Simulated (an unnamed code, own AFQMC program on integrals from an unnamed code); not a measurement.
# CH3Si (doublet): quantum Monte Carlo beside coupled cluster, cc-pVDZ

Aim: compute CH3Si (doublet) with auxiliary-field quantum Monte Carlo on the same integrals as coupled cluster, and set the energies side by side.

Computed with the unnamed code, Gaussian basis, and an in-house AFQMC program on its integrals; all values are calculated. Level: cc-pVDZ, frozen cores.

Plan: PBE (unrestricted); CCSD(T) on UHF; r2SCAN (unrestricted); CCSDT(Q) on UHF; PBE0 (unrestricted); B3LYP (unrestricted); wB97M-V (unrestricted); CCSD(T) on UHF; B2PLYP (unrestricted); CCSD(T) on UHF; PBE (unrestricted); r2SCAN (unrestricted); PBE0 (unrestricted); B3LYP (unrestricted); wB97M-V (unrestricted); B2PLYP (unrestricted); Phaseless AFQMC, CISD trial on UHF; Phaseless AFQMC, single-determinant trial on UHF; CCSD(T) on ROHF; CCSDT(Q) on ROHF; Phaseless AFQMC, CISD trial on ROHF; Phaseless AFQMC, single-determinant trial on ROHF; Free-projection AFQMC, CISD trial on ROHF.

1 further run of the same task is left out (it didn't finish). Runs told in other sessions of the task aren't counted.

**1. The geometry**

The geometry is a PBE0/def2-TZVP stationary point (not a proven minimum).

5 atoms, charge 0, spin multiplicity 2.

Atoms are counted from 1 here; the program's logs count them from 0.

Bond lengths: Si1–C2 1.890 Å, Si1–H3 1.488 Å, Si1–H4 1.488 Å, Si1–H5 1.492 Å. Angles: C2–Si1–H3 112.5°, C2–Si1–H4 112.5°, C2–Si1–H5 101.7°, H3–Si1–H4 109.7°, H3–Si1–H5 110.2°, H4–Si1–H5 110.2°.

Geometry (Å):

| atom | x (Å) | y (Å) | z (Å) |
| --- | --- | --- | --- |
| Si1 | -0.00272 | 0.00000 | 0.49271 |
| C2 | 0.02372 | 0.00000 | -1.39676 |
| H3 | 0.63045 | -1.21639 | 1.06983 |
| H4 | 0.63065 | 1.21628 | 1.06983 |
| H5 | -1.46805 | 0.00012 | 0.77522 |

**2. PBE (unrestricted)**

in.yaml

```yaml
crystal:
  periodic: [false, false, false]
  atoms:
    - {symbol: Si, position_ang: [-0.002716, 0.000000, 0.492711]}
    - {symbol: C, position_ang: [0.023717, -0.000001, -1.396758]}
    - {symbol: H, position_ang: [0.630455, -1.216386, 1.069825]}
    - {symbol: H, position_ang: [0.630650, 1.216284, 1.069826]}
    - {symbol: H, position_ang: [-1.468051, 0.000117, 0.775218]}
basis:
  gaussian: {orbitals: cc-pVDZ}
magnetization: {spin_polarized: true, initial_magnetization: 1}
hamiltonian: {xc: {name: PBE}}
output: {orbitals: {seedname: orbitals}}
```

On the command line:

```bash
$ dft run in.yaml --threads 1 --pin off --events-out ev --progress --plain --max-ram 8192MiB --backend cpu
```

The log of the run, shortened:

```text
Functional definition: PBE
  name "PBE"
  cite "Perdew, Burke & Ernzerhof, Phys. Rev. Lett. 77, 3865 (1996) doi:10.1103/PhysRevLett.77.3865"
  parent pbe
[...]
592 factors; their error is unknown
[...]
mean field -8951.45410174 eV, -328.9598707256 hartree, gradient 8.7e-6 eV, S^2 1.179547; 9 other end points of the search recorded, 0 dependent functions left out
reference -8951.45412964 eV, -328.9598717507 hartree; 12, 11 occupied and 35, 36 virtual orbitals, 592 factors
Total energy: -8951.45412964 eV, -328.9598717507 hartree
```

Wall time 4.6 s (1 thread of AMD EPYC 7R13 (Zen 3), shared host).

From the report: ⟨S²⟩ of the determinant 1.180 (pure doublet: 0.75).

**3. CCSD(T) on UHF**

Changes to in.yaml since step 2:

```diff
@@ -11,3 +11,2 @@
 magnetization: {spin_polarized: true, initial_magnetization: 1}
-hamiltonian: {xc: {name: PBE}}
-output: {orbitals: {seedname: orbitals}}
+correlation: {method: ccsd_t, electrons: outside_noble_gas, hamiltonian_folder: ham}
```

On the command line:

```bash
$ dft run in.yaml --threads 1 --pin off --events-out ev --progress --plain --max-ram 24576MiB --backend cuda --devices 0, --max-vram 18GiB
```

The log of the run, shortened:

```text
Functional definition: HF
  name "HF"
  cite "Fock, Z. Phys. 61, 126 (1930) doi:10.1007/BF01340294"
  parent pbe
[...]
444 factors; integrals over basis functions are off by at most 1.1e-3 eV
[...]
mean field -8935.51850930 eV, -328.3742485049 hartree, gradient 1.6e-6 eV, S^2 1.395010; 16 other end points of the search recorded, 0 dependent functions left out
[...]
reference -8935.51850930 eV, -328.3742485049 hartree; 6, 5 occupied and 35, 36 virtual orbitals, 444 factors
second order -4.45953640 eV of doubles, -0.00000000 eV of singles
cycle   1  -5.77810914 eV  change   -5.7e-6 eV  update   4.6e-6
[...]
cycle   3  -5.77811843 eV  change   -2.4e-6 eV  update   2.1e-6
perturbative correction -0.16081339 eV, -0.0059097830 hartree
Total energy: -8941.45744112 eV, -328.5925002235 hartree
```

It took 11 s on 1 × NVIDIA H100 80GB HBM3 with 1 thread of AMD EPYC 7R13 (Zen 3), shared host.

From the report: ⟨S²⟩ of the determinant 1.395 (pure doublet: 0.75); correlation -5.9389 eV; T1 0.042; largest double amplitude 0.10. The determinant of CCSD(T) (⟨S²⟩ 1.40) is far from a pure spin state, so its energy mixes those of several spin states; high orders of coupled cluster remove much of that, low ones don't.

This run also writes the integrals to the folder ham.

**4. r2SCAN (unrestricted)**

Changes to in.yaml since step 3:

```diff
@@ -11,2 +11,2 @@
 magnetization: {spin_polarized: true, initial_magnetization: 1}
-correlation: {method: ccsd_t, electrons: outside_noble_gas, hamiltonian_folder: ham}
+hamiltonian: {xc: {name: r2SCAN}}
```

On the command line:

```bash
$ dft run in.yaml --threads 1 --pin off --events-out ev --progress --plain --max-ram 8192MiB --backend cpu
```

The log of the run, shortened:

```text
Functional definition: r2SCAN
  name "r2SCAN"
  cite "Furness, Kaplan, Ning, Perdew & Sun, J. Phys. Chem. Lett. 11, 8208 (2020) doi:10.1021/acs.jpclett.0c02405"
  cite "Furness, Kaplan, Ning, Perdew & Sun, J. Phys. Chem. Lett. 11, 9248 (2020) doi:10.1021/acs.jpclett.0c03077"
  parent r2scan
[...]
592 factors; their error is unknown
[...]
mean field -8955.89801529 eV, -329.1231815362 hartree, gradient 1.9e-6 eV, S^2 1.345906; 6 other end points of the search recorded, 0 dependent functions left out
reference -8955.89802428 eV, -329.1231818667 hartree; 12, 11 occupied and 35, 36 virtual orbitals, 592 factors
Total energy: -8955.89802428 eV, -329.1231818667 hartree
```

Run time: 12 s. Hardware: 1 thread of AMD EPYC 7R13 (Zen 3), shared host.

From the report: ⟨S²⟩ of the determinant 1.346 (pure doublet: 0.75). The determinant of r2SCAN (⟨S²⟩ 1.35) is far from a pure spin state, so its energy mixes those of several spin states; that is harmless only where they are near-degenerate.

**5. CCSDT(Q) on UHF**

Changes to in.yaml since step 4:

```diff
@@ -11,2 +11,2 @@
 magnetization: {spin_polarized: true, initial_magnetization: 1}
-hamiltonian: {xc: {name: r2SCAN}}
+correlation: {method: ccsdt_q, electrons: outside_noble_gas}
```

On the command line:

```bash
$ dft run in.yaml --threads 1 --pin off --events-out ev --progress --plain --max-ram 24576MiB --backend cuda --devices 0, --max-vram 18GiB
```

The log of the run, shortened:

```text
Functional definition: HF
  name "HF"
  cite "Fock, Z. Phys. 61, 126 (1930) doi:10.1007/BF01340294"
  parent pbe
[...]
894 factors; integrals over basis functions are off by at most 1.9e-7 eV
[...]
mean field -8935.51856463 eV, -328.3742505383 hartree, gradient 1.6e-6 eV, S^2 1.395011; 16 other end points of the search recorded, 0 dependent functions left out
[...]
reference -8935.51856463 eV, -328.3742505383 hartree; 6, 5 occupied and 35, 36 virtual orbitals, 894 factors
second order -4.45956626 eV of doubles, -0.00000000 eV of singles
cycle   1  -5.31637282 eV  change   -8.6e-1 eV  update   7.9e-2
[...]
cycle  44  -5.95823053 eV  change    8.8e-7 eV  update   8.6e-7
perturbative correction -0.01057305 eV, -0.0003885524 hartree
Total energy: -8941.48736822 eV, -328.5936000242 hartree
```

Run time: 8 s. Hardware: 1 × NVIDIA H100 80GB HBM3 with 1 thread of AMD EPYC 7R13 (Zen 3), shared host.

From the report: ⟨S²⟩ of the determinant 1.395 (pure doublet: 0.75); correlation -5.9688 eV; T1 0.129; largest double amplitude 0.15. The determinant of CCSDT(Q) (⟨S²⟩ 1.40) is far from a pure spin state, so its energy mixes those of several spin states; high orders of coupled cluster remove much of that, low ones don't.

**6. PBE0 (unrestricted)**

Changes to in.yaml since step 5:

```diff
@@ -11,2 +11,3 @@
 magnetization: {spin_polarized: true, initial_magnetization: 1}
-correlation: {method: ccsdt_q, electrons: outside_noble_gas}
+hamiltonian: {xc: {name: PBE0}}
+output: {orbitals: {seedname: orbitals}}
```

On the command line:

```bash
$ dft run in.yaml --threads 1 --pin off --events-out ev --progress --plain --max-ram 8192MiB --backend cpu
```

The log of the run, shortened:

```text
Functional definition: PBE0
  name "PBE0"
  cite "Adamo & Barone, J. Chem. Phys. 110, 6158 (1999) doi:10.1063/1.478522"
  cite "Perdew, Burke & Ernzerhof, Phys. Rev. Lett. 77, 3865 (1996) doi:10.1103/PhysRevLett.77.3865"
  parent pbe
[...]
444 factors; integrals over basis functions are off by at most 1.1e-3 eV
[...]
mean field -8952.53286312 eV, -328.9995144750 hartree, gradient 6.0e-6 eV, S^2 1.236490; 2 other end points of the search recorded, 0 dependent functions left out
reference -8952.53288405 eV, -328.9995152442 hartree; 12, 11 occupied and 35, 36 virtual orbitals, 444 factors
Total energy: -8952.53288405 eV, -328.9995152442 hartree
```

It took 3.3 s on 1 thread of AMD EPYC 7R13 (Zen 3), shared host.

From the report: ⟨S²⟩ of the determinant 1.236 (pure doublet: 0.75).

**7. B3LYP (unrestricted)**

Changes to in.yaml since step 6:

```diff
@@ -11,3 +11,2 @@
 magnetization: {spin_polarized: true, initial_magnetization: 1}
-hamiltonian: {xc: {name: PBE0}}
-output: {orbitals: {seedname: orbitals}}
+hamiltonian: {xc: {name: B3LYP}}
```

Same command.

The log of the run, shortened:

```text
Functional definition: B3LYP
  name "B3LYP"
  cite "Stephens, Devlin, Chabalowski & Frisch, J. Phys. Chem. 98, 11623 (1994) doi:10.1021/j100096a001"
  cite "Becke, Phys. Rev. A 38, 3098 (1988) doi:10.1103/PhysRevA.38.3098"
  cite "Lee, Yang & Parr, Phys. Rev. B 37, 785 (1988) doi:10.1103/PhysRevB.37.785"
  cite "Vosko, Wilk & Nusair, Can. J. Phys. 58, 1200 (1980) doi:10.1139/p80-159"
[...]
444 factors; integrals over basis functions are off by at most 1.1e-3 eV
[...]
mean field -8957.97183623 eV, -329.1993930500 hartree, gradient 2.9e-6 eV, S^2 1.126905; 4 other end points of the search recorded, 0 dependent functions left out
reference -8957.97203528 eV, -329.1994003650 hartree; 12, 11 occupied and 35, 36 virtual orbitals, 444 factors
Total energy: -8957.97203528 eV, -329.1994003650 hartree
```

Wall time 3.4 s (1 thread of AMD EPYC 7R13 (Zen 3), shared host).

From the report: ⟨S²⟩ of the determinant 1.127 (pure doublet: 0.75).

**8. wB97M-V (unrestricted)**

Changes to in.yaml since step 7:

```diff
@@ -11,2 +11,3 @@
 magnetization: {spin_polarized: true, initial_magnetization: 1}
-hamiltonian: {xc: {name: B3LYP}}
+hamiltonian: {xc: {name: wB97M-V}}
+output: {orbitals: {seedname: orbitals}}
```

The command is unchanged.

The log of the run, shortened:

```text
Functional definition: wB97M-V
  name "wB97M-V"
  cite "Mardirossian & Head-Gordon, J. Chem. Phys. 144, 214110 (2016) doi:10.1063/1.4952647"
  cite "Becke, J. Chem. Phys. 107, 8554 (1997) doi:10.1063/1.475007"
  cite "Vydrov & Van Voorhis, J. Chem. Phys. 133, 244103 (2010) doi:10.1063/1.3521275"
  # Of w^i u^j: cxij and so on, Table III.
[...]
  gx(w, u) = 1 - cx + cx01*u + cx10*w
[...]
444 factors; integrals over basis functions are off by at most 1.1e-3 eV
162 factors; integrals over basis functions are off by at most 9.9e-6 eV
[...]
mean field -8955.90913145 eV, -329.1235900476 hartree, gradient 5.3e-6 eV, S^2 0.754207; 3 other end points of the search recorded, 0 dependent functions left out
reference -8955.90916529 eV, -329.1235912910 hartree; 12, 11 occupied and 35, 36 virtual orbitals, 444 factors
Total energy: -8955.90916529 eV, -329.1235912910 hartree
```

It took 8.5 s on 1 thread of AMD EPYC 7R13 (Zen 3), shared host.

From the report: ⟨S²⟩ of the determinant 0.754 (pure doublet: 0.75).

**9. CCSD(T) on UHF**

Changes to in.yaml since step 8:

```diff
@@ -9,5 +9,4 @@
 basis:
-  gaussian: {orbitals: cc-pVDZ}
+  gaussian: {orbitals: def2-TZVPP}
 magnetization: {spin_polarized: true, initial_magnetization: 1}
-hamiltonian: {xc: {name: wB97M-V}}
-output: {orbitals: {seedname: orbitals}}
+correlation: {method: ccsd_t, electrons: outside_noble_gas}
```

On the command line:

```bash
$ dft run in.yaml --threads 1 --pin off --events-out ev --progress --plain --max-ram 24576MiB --backend cuda --devices 0, --max-vram 18GiB
```

The log of the run, shortened:

```text
Functional definition: HF
  name "HF"
  cite "Fock, Z. Phys. 61, 126 (1930) doi:10.1007/BF01340294"
  parent pbe
[...]
662 factors; integrals over basis functions are off by at most 1.2e-3 eV
[...]
mean field -8936.21923287 eV, -328.3999996209 hartree, gradient 1.7e-6 eV, S^2 1.420100; 16 other end points of the search recorded, 0 dependent functions left out
[...]
reference -8936.21923287 eV, -328.3999996209 hartree; 6, 5 occupied and 103, 104 virtual orbitals, 662 factors
second order -5.59679493 eV of doubles, -0.00000000 eV of singles
cycle   1  -6.89388281 eV  change    5.6e-7 eV  update   5.6e-6
[...]
cycle   2  -6.89388255 eV  change   -1.1e-6 eV  update   4.0e-6
perturbative correction -0.24139688 eV, -0.0088711718 hartree
Total energy: -8943.35451230 eV, -328.6622163037 hartree
```

It took 13 s on 1 × NVIDIA H100 80GB HBM3 with 1 thread of AMD EPYC 7R13 (Zen 3), shared host.

From the report: ⟨S²⟩ of the determinant 1.420 (pure doublet: 0.75); correlation -7.1353 eV; T1 0.055; largest double amplitude 0.07. The determinant of CCSD(T) (⟨S²⟩ 1.42) is far from a pure spin state, so its energy mixes those of several spin states; high orders of coupled cluster remove much of that, low ones don't.

**10. B2PLYP (unrestricted)**

Changes to in.yaml since step 9:

```diff
@@ -9,4 +9,5 @@
 basis:
-  gaussian: {orbitals: def2-TZVPP}
+  gaussian: {orbitals: cc-pVDZ}
 magnetization: {spin_polarized: true, initial_magnetization: 1}
-correlation: {method: ccsd_t, electrons: outside_noble_gas}
+hamiltonian: {xc: {name: B2PLYP}}
+correlation: {electrons: outside_noble_gas}
```

On the command line:

```bash
$ dft run in.yaml --threads 1 --pin off --events-out ev --progress --plain --max-ram 8192MiB --backend cpu
```

The log of the run, shortened:

```text
Functional definition: B2PLYP
  name "B2PLYP"
  cite "Grimme, J. Chem. Phys. 124, 034108 (2006) doi:10.1063/1.2148954"
  cite "Becke, Phys. Rev. A 38, 3098 (1988) doi:10.1103/PhysRevA.38.3098"
  cite "Lee, Yang & Parr, Phys. Rev. B 37, 785 (1988) doi:10.1103/PhysRevB.37.785"
[...]
444 factors; integrals over basis functions are off by at most 1.1e-3 eV
[...]
mean field -8950.97043917 eV, -328.9420964539 hartree, gradient 1.7e-6 eV, S^2 1.248405; 3 other end points of the search recorded, 0 dependent functions left out
6 core orbitals not correlated: weight in the atoms' cores, before any rotation towards them, 1.000 or more for the frozen orbitals, at most 0.000 for the correlated occupied ones
reference -8950.97056625 eV, -328.9421011239 hartree; 6, 5 occupied and 35, 36 virtual orbitals, 444 factors
second order -5.72895865 eV of doubles, -0.00000000 eV of singles
Total energy: -8952.51738508 eV, -328.9989456676 hartree
```

Run time: 4 s. Hardware: 1 thread of AMD EPYC 7R13 (Zen 3), shared host.

From the report: ⟨S²⟩ of the determinant 1.248 (pure doublet: 0.75).

**11. CCSD(T) on UHF**

Changes to in.yaml since step 10:

```diff
@@ -9,5 +9,4 @@
 basis:
-  gaussian: {orbitals: cc-pVDZ}
+  gaussian: {orbitals: "def2-QZVPP.json"}
 magnetization: {spin_polarized: true, initial_magnetization: 1}
-hamiltonian: {xc: {name: B2PLYP}}
-correlation: {electrons: outside_noble_gas}
+correlation: {method: ccsd_t, electrons: outside_noble_gas}
```

On the command line:

```bash
$ dft run in.yaml --threads 1 --pin off --events-out ev --progress --plain --max-ram 24576MiB --backend cuda --devices 0, --max-vram 18GiB
```

The log of the run, shortened:

```text
Functional definition: HF
  name "HF"
  cite "Fock, Z. Phys. 61, 126 (1930) doi:10.1007/BF01340294"
  parent pbe
[...]
1273 factors; integrals over basis functions are off by at most 1.1e-3 eV
[...]
mean field -8936.51447790 eV, -328.4108496756 hartree, gradient 2.2e-6 eV, S^2 1.422970; 16 other end points of the search recorded, 0 dependent functions left out
[...]
reference -8936.51447790 eV, -328.4108496756 hartree; 6, 5 occupied and 205, 206 virtual orbitals, 1273 factors
second order -6.02843502 eV of doubles, -0.00000000 eV of singles
cycle   1  -7.24266414 eV  change   -6.6e-7 eV  update   7.5e-6
[...]
cycle   7  -7.24264309 eV  change    7.1e-6 eV  update   2.4e-6
perturbative correction -0.26831793 eV, -0.0098605019 hartree
Total energy: -8944.02543892 eV, -328.6868724020 hartree
```

It took 29 s on 1 × NVIDIA H100 80GB HBM3 with 1 thread of AMD EPYC 7R13 (Zen 3), shared host.

From the report: ⟨S²⟩ of the determinant 1.423 (pure doublet: 0.75); correlation -7.5110 eV; T1 0.059; largest double amplitude 0.05. The determinant of CCSD(T) (⟨S²⟩ 1.42) is far from a pure spin state, so its energy mixes those of several spin states; high orders of coupled cluster remove much of that, low ones don't.

(Part 1 of 3 ends here.)
